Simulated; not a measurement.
# SiP (quartet): trial inputs and their diagnosis at distance Si1–P2 = 2.343 Å

3 inputs are run for SiP (quartet) as typed; the log has to tell whether the result can be used and what must change.

Computed with an electronic-structure code, Gaussian basis. Level: the settings change from run to run.

25 further runs of the same task are left out: 19 that didn't finish, 6 set aside as unsound or not needed.

## Step 1: The system

The geometry derives from a PBE0/def2-TZVP stationary point (not a proven minimum). One bond is set to the value named and the two fragments are kept rigid.

2 atoms, charge 0, spin multiplicity 4.

Atoms are counted from 1 here; the program's logs count them from 0.

Bond lengths: Si1–P2 2.343 Å.

As a file:

```
Si    0.0000    0.0000    0.0000
P     0.0000    0.0000    2.3430
```

## Step 2: Try 1

in.yaml

```yaml
crystal:
  periodic: [false, false, false]
  atoms:
    - {symbol: Si, position_ang: [0.000000, 0.000000, 0.000000]}
    - {symbol: P, position_ang: [0.000000, 0.000000, 2.343000]}
basis:
  gaussian: {orbitals: 6-31G}
magnetization: {spin_polarized: false, initial_magnetization: 3}
correlation: {method: sc_nevpt2, electrons: valence, active_space: {window: {electrons: 3, orbitals: 4}}}
output: {forces: true}
```

The run is started by

```console
> dft run in.yaml --threads 1 --pin off --events-out ev --progress --plain --max-ram 2393MiB
```

Standard output:

```text
Functional definition: HF
  name "HF"
  cite "Fock, Z. Phys. 61, 126 (1930) doi:10.1007/BF01340294"
  parent pbe
  exchange = exact_x
  correlation = 0
280 factors; integrals over basis functions are off by at most 1.5e-4 eV
mean field evaluation 1: about -17129.2240 eV, gradient 5.3e0 eV
mean field evaluation 2: about -17129.2258 eV, gradient 5.3e0 eV
mean field evaluation 4: about -17129.6123 eV, gradient 6.6e-1 eV
mean field evaluation 8: about -17129.6247 eV, gradient 1.9e-4 eV
mean field evaluation 16: about -17128.8895 eV, gradient 1.9e-2 eV
mean field evaluation 32: about -17129.6277 eV, gradient 1.1e-1 eV
mean field evaluation 64: about -17128.7740 eV, gradient 2.9e0 eV
mean field -17129.62469131 eV, -629.5020965290 hartree, gradient 2.2e-6 eV, S^2 3.750000; 12 other end points of the search recorded, 0 dependent functions left out
reference -17129.62469131 eV, -629.5020965290 hartree; 16, 13 occupied and 10, 13 virtual orbitals, 280 factors
state -17129.62469131 eV, -629.5020965290 hartree
state -17129.62469131 eV, -629.5020965290 hartree; corrected -17131.00968931 eV, -629.5529942668 hartree
WARN: 1 active orbitals are nearly empty or full. The corrections depend on them more than the energy does, and are more stable in an active space without them
the calculation of the forces begins
Error: an active orbital is full or empty, and SC-NEVPT2 has no forces then: leave it out of the active space
```

Run time: 0.69 s. Hardware: 1 thread of Arm Neoverse V2, shared host.

What is wrong: The run stopped with an error. It says: «an active orbital is full or empty, and SC-NEVPT2 has no forces then: leave it out of the active space». Cure: drop the forces, or choose an active space whose orbitals are all partly filled.

## Step 3: Try 2

in.yaml

```yaml
crystal:
  periodic: [false, false, false]
  atoms:
    - {symbol: Si, position_ang: [0.000000, 0.000000, 0.000000]}
    - {symbol: P, position_ang: [0.000000, 0.000000, 2.343000]}
basis:
  gaussian: {orbitals: def2-SVP}
magnetization: {spin_polarized: false, initial_magnetization: 3}
correlation: {method: mp2, frozen_orbitals: {Si: 9}}
```

Launched as before.

Standard output:

```text
Functional definition: HF
  name "HF"
  cite "Fock, Z. Phys. 61, 126 (1930) doi:10.1007/BF01340294"
  parent pbe
  exchange = exact_x
  correlation = 0
Error: "frozen_orbitals" has no count for P
```

Run time: 0.06 s. Hardware: 1 thread of Arm Neoverse V2, shared host.

Diagnosis: The run was refused. The frozen-orbital counts are incomplete or too large. Fix: leave frozen_orbitals out, or give each element a count that its core has.

## Step 4: Try 3

in.yaml

```yaml
crystal:
  periodic: [false, false, false]
  atoms:
    - {symbol: Si, position_ang: [0.000000, 0.000000, 0.000000]}
    - {symbol: P, position_ang: [0.000000, 0.000000, 2.343000]}
basis:
  gaussian: {orbitals: 6-31G}
magnetization: {spin_polarized: false, initial_magnetization: 3}
correlation: {method: sc_nevpt2, electrons: all}
output: {forces: true}
```

The command is unchanged.

Standard output:

```text
Error: this correlation method needs an active space: name one as the reference
```

Run time: 0.03 s. Hardware: 1 thread of Arm Neoverse V2, shared host.

**Diagnosis.** The run was refused. This method needs an active space and has none. Fix: add an active_space block.

## Step 5: How the runs ended

```tsv
try	level	ended	cause	time
1	NEVPT2(3,4)/6-31G	stopped by an error	an active orbital is full or empty, and SC-NEVPT2 has no forces then: leave it out of the active space	0.69 s
2	MP2 on ROHF/def2-SVP	refused	the frozen-orbital counts are incomplete or too large	0.06 s
3	'sc_nevpt2'/6-31G	refused	this method needs an active space and has none	0.03 s
```

1 stopped by an error, 2 refused.
